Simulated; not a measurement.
Grey tin (α-Sn) was calculated with rVV10 (plane waves, PAW).

Settings: plane-wave cutoff 520 eV, 10×10×10 k mesh, Fermi–Dirac smearing 0.01 eV, scalar-relativistic PAW data made under PBE.

Cell (relaxed at this level):

```xyz
2
Lattice="0.0000 3.3429 3.3429 3.3429 0.0000 3.3429 3.3429 3.3429 0.0000" Properties=species:S:1:pos:R:3 pbc="T T T"
Sn     0.0000     0.0000     0.0000
Sn     1.6714     1.6714     1.6714
```

Question: Predict the bulk modulus B0 and width of the whole s-p valence band.

Answer: 
- bulk modulus B0 = 35.2 GPa
- width of the whole s-p valence band = 10.17 eV

The run finds no gap.

Measured, for comparison: bulk modulus 42.8 GPa (0 K value with the zero-point phonon effect removed; as tabulated in Mejia-Rodriguez and Trickey (2018), arXiv:1807.09216). Computed (rounded) less measured: bulk modulus -18 %.

Spin–orbit coupling is not included; it can open a gap where bands touch, and shift volumes and moduli.

Static lattice: no zero-point or thermal effects.
